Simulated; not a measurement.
# LiC+ (quintet): inputs that go wrong

3 inputs are run for LiC+ (quintet) as typed; the log has to tell whether the result can be used and what must change.

Computed with an electronic-structure code, Gaussian basis. Level: the settings change from run to run.

22 further runs of the same task are left out: 5 for a known fault of the program, 6 that didn't finish, 11 set aside as unsound or not needed. Runs told in other sessions of the task aren't counted.

### 1 The geometry

The geometry is a PBE0/def2-TZVP stationary point (not a proven minimum) of the parent state, kept for this charge and spin.

2 atoms, charge 1, spin multiplicity 5.

Atoms are counted from 1 here; the program's logs count them from 0.

Bond lengths: C1–Li2 2.280 Å.

Coordinates:

```xyz
2
CLi
C     0.0000    0.0000    0.0000
Li    0.0000    0.0000    2.2800
```

### 2 Attempt 1

Input file in.yaml:

```yaml
crystal:
  periodic: [false, false, false]
  atoms:
    - {symbol: C, position_ang: [0.000000, 0.000000, 0.000000]}
    - {symbol: Li, position_ang: [0.000000, 0.000000, 2.280000]}
basis:
  gaussian: {orbitals: "6-31++G**", point_charges: [{charge: 1.00, position_ang: [4.106, 0.469, -0.505]}]}
total_charge: 1
magnetization: {spin_polarized: false, initial_magnetization: 4}
correlation: {method: ccsd(t), electrons: valence}
```

Command:

```
> dft run in.yaml --threads 1 --pin off --events-out ev --progress --plain --max-ram 2393MiB
```

Log:

```text
Error: YAML parse error: error: line 10 column 23: unknown variant `ccsd(t)`, expected one of mp2, rpa, ccsd, ccsd_t, bccd, bccd_t, ccsdt, ccsdt_q, ccsdt_q_b, ccsdtq, fci, sc_nevpt2, fic_nevpt4_sd, fic_mrcisd_q, fic_mrcisd_q_relaxed
  --> <input>:10:23
   |
 8 | total_charge: 1
 9 | magnetization: {spin_polarized: false, initial_magnetization: 4}
10 | correlation: {method: ccsd(t), electrons: valence}
   |                       ^ unknown variant `ccsd(t)`, expected one of mp2, rpa, ccsd, ccsd_t, bccd, bccd_t, ccsdt, ccsdt_q, ccsdt_q_b, ccsdtq, fci, sc_nevpt2, fic_nevpt4_sd, fic_mrcisd_q, fic_mrcisd_q_relaxed
```

It took 0.03 s on 1 thread of Arm Neoverse V1, shared host.

**Diagnosis.** The run was refused. The method's name isn't one that the program knows. Cure: name one from the list in the message.

### 3 Attempt 2

Input file in.yaml:

```yaml
crystal:
  periodic: [false, false, false]
  atoms:
    - {symbol: C, position_ang: [0.000000, 0.000000, 0.000000]}
    - {symbol: Li, position_ang: [0.000000, 0.000000, 2.280000]}
basis:
  gaussian: {orbitals: cc-pVDZ}
total_charge: 1
magnetization: {spin_polarized: false, initial_magnetization: 4}
correlation: {active_space: {window: {electrons: 6, orbitals: 6}, states: [{multiplicity: 5, weights: [1, 1]}], root: 5}}
```

Same command.

Log:

```text
Error: the active space averages no state 5, counted from zero
```

It took 0.03 s on 1 thread of Arm Neoverse V1, shared host.

What is wrong: The run was refused. The root asked for lies beyond the states averaged. To mend it, average more states or name a lower root.

### 4 Attempt 3

Input file in.yaml:

```yaml
crystal:
  periodic: [false, false, false]
  atoms:
    - {symbol: C, position_ang: [0.000000, 0.000000, 0.000000]}
    - {symbol: Li, position_ang: [0.000000, 0.000000, 2.280000]}
basis:
  gaussian: {orbitals: def2-mTZVP}
total_charge: 1
magnetization: {spin_polarized: false, initial_magnetization: 4}
correlation: {method: fic_mrcisd_q, electrons: outside_noble_gas, active_space: {window: {electrons: 6, orbitals: 6}, states: [{multiplicity: 6, weights: [1, 1, 1, 1, 1, 1, 1, 1, 1, 1, 1, 1, 1, 1, 1, 1, 1, 1, 1, 1, 1, 1, 1, 1, 1, 1, 1, 1, 1, 1]}]}}
```

The command is unchanged.

Log:

```text
Functional definition: HF
  name "HF"
  cite "Fock, Z. Phys. 61, 126 (1930) doi:10.1007/BF01340294"
  parent pbe
  exchange = exact_x
  correlation = 0
434 factors; integrals over basis functions are off by at most 1.5e-7 eV
mean field evaluation 1: about -1219.8978 eV, gradient 5.2e0 eV
mean field evaluation 2: about -1219.9024 eV, gradient 5.2e0 eV
mean field evaluation 4: about -1220.0174 eV, gradient 1.2e0 eV
mean field evaluation 8: about -1220.0476 eV, gradient 1.3e-3 eV
mean field -1220.04757189 eV, -44.8359212889 hartree, gradient 1.7e-6 eV, S^2 6.000000; 0 other end points of the search recorded, 0 dependent functions left out
reference -1220.04757189 eV, -44.8359212889 hartree; 6, 2 occupied and 21, 25 virtual orbitals, 434 factors
Error: 6 electrons in 6 orbitals have no state of multiplicity 6
```

Wall time 0.12 s (1 thread of Arm Neoverse V1, shared host).

What is wrong: The run stopped with an error. The list of states asked for (weights, spin or count) can't be met. To mend it, mend what the message names.

### 5 Summary

```tsv
attempt	level	ended	cause	time
1	'ccsd(t)'/6-31++G**	refused	the method's name isn't one that the program knows	0.03 s
2	CASSCF(6,6)/cc-pVDZ	refused	the root asked for lies beyond the states averaged	0.03 s
3	MRCISD+Q(6,6)/def2-mTZVP	stopped by an error	the list of states asked for (weights, spin or count) can't be met	0.12 s
```

2 refused, 1 stopped by an error.
